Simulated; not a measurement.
Screening note. Bulk modulus and its pressure derivative give the pressure that a small compression needs; a soft, simple solid makes a sensitive pressure gauge, a stiff one a good anvil or seat.

The reference row is NaCl. Hydrostatic compression by 5 % of the volume (V₀/V = 1.0526), no change of phase.

Levels of theory: B₀, B₀′: r²SCAN, Birch–Murnaghan fit of energy against volume; volume per atom: r²SCAN, relaxed cell.

Runs started from generated or typed cells of the structure named: CoSn; BP; ZnS; TiAl3; NaCl. Not checked to be the ambient phase: Ni3Sn4 (C2/m, mS14). No claim is made that these are known or stable phases: Cu3Sn (Pmmn, oP8). Magnetic states: FePt ferromagnetic, the lowest of the collinear orders tried. Functionals of the SCAN family are commonly reported to give itinerant 3d magnets too large moments and volumes. Run without spin polarisation: CoSn, Ni3Sn4 (C2/m, mS14). Spin–orbit coupling is left out unless named.

Model: linear estimate = B₀ × compression; P = (B₀/B₀′)[(V₀/V)^B₀′ − 1]; modulus under load = B₀ + B₀′P; relative pressure = P/P_ref.

```
crystal                      B₀ (GPa)  B₀′  V (Å³/atom)  measured B₀ (GPa)  linear estimate (GPa)  Murnaghan pressure (GPa)  modulus there (GPa)  pressure (relative)
---------------------------  --------  ---  -----------  -----------------  ---------------------  ------------------------  -------------------  -------------------
CoSn (P6/mmm)                     143  4.8        16.61                  –                    7.2                     8.311                  183                  5.2
Cu3Sn (Pmmn, oP8)                 121  5.7        14.02                  –                    6.1                     7.204                  162                  4.5
BP (zinc blende)                  169  3.8        11.67                176                    8.5                     9.565                  205                  6.0
Ni3Sn4 (C2/m, mS14)               111  5.1        17.73                  –                    5.6                     6.503                  144                  4.1
FePt (P4/mmm)                     217  4.9        13.90                  –                     11                     12.65                  279                  7.9
ZnS (zinc blende)                78.6  4.3        19.56               77.1                    3.9                     7.664                  112                  4.8
TiAl3 (I4/mmm)                    115  4.0        15.65                  –                    5.8                     6.543                  141                  4.1
NaCl (rock salt), reference      27.5  4.7        22.04               27.6                    1.4                     1.594                 35.0                 1.00
```

Question: A slip was made in one value of «Murnaghan pressure (GPa)» and carried on. Locate it and redo the row.

Answer: The row of ZnS shows 7.664. From its own inputs, P = (78.6/4.3) × (1.0526^4.3 − 1) = 4.508 GPa. Carried on: modulus there: 78.6 + 4.3 × 4.508 = 98.0 GPa; relative pressure: 4.508/1.594 = 2.8. The other rows agree with the rules.

With the correction: In order of relative pressure, highest first: FePt (7.9 ± 0.41), BP (6.0 ± 0.31), CoSn (5.2 ± 0.27), Cu3Sn (Pmmn, oP8) (4.5 ± 0.23), Ni3Sn4 (C2/m, mS14) (4.1 ± 0.21) ≈ TiAl3 (4.1 ± 0.21), ZnS (2.8 ± 0.14), NaCl (1.00 ± 0.051). The ± follows from allowances picked for this note (B₀ 5 %, B₀′ 0.4), carried to first order and added in quadrature, each row's own inputs moving alone; ≈ joins neighbours closer than their two ± added in quadrature.

B₀, computed minus measured: BP −4 %, ZnS +2 %, NaCl 0 %. With the measured B₀ in place of the computed one, relative pressure becomes BP 6.2, ZnS 2.8, NaCl 1.00, the same order as before. The measured values are not all on one basis (see the sources).

B₀′ is the least certain number of such a fit, often by half a unit. Where several phases of a formula are at hand, those over 0.1 eV/atom above the lowest were not drawn (by r²SCAN where it compared them, else by the largest value; a layered or molecular lowest phase counts only with a dispersion term); other phases could lie lower still. Rows were sampled with a lean to familiar crystals, related or not, whatever their agreement with measurement; tables with many equal figures were not kept. Limits of the draw: no layered crystals, B₀′ of 2 to 8; no unfamiliar magnets, and cubic perovskites only if shown or known to be stable. As a rule kept out of such tables: 4f compounds, open-shell compounds run without a Hubbard term, cells found unstable in the tests at hand, cells close to a higher symmetry, and runs set to a pressure or over 12 % in volume from the crystal's fullest run. A dash marks a value that is not given here.

A measured value of the kinds listed is shown where the reference table holds a checked lead value of that kind for the structure, not marked there as doubtful, approximate or recalled, whatever its agreement with ours; values from the Materials Project, the COD, web pages and sources after 2024 are not used, and direct gaps only where our runs find the gap direct. Measured values: BP B₀ (static lattice; 0 K, zero-point effect removed), as given in Goldzak et al. 2022, arXiv:2208.04865. ZnS B₀ (temperature not stated), as given in Toher et al. 2017, arXiv:1611.05714. NaCl B₀ (static lattice; 0 K value with the zero-point phonon effect removed), as given in Mejia-Rodriguez et al. 2018, arXiv:1807.09216. Differences from them hold thermal and zero-point effects unless the basis says static lattice.
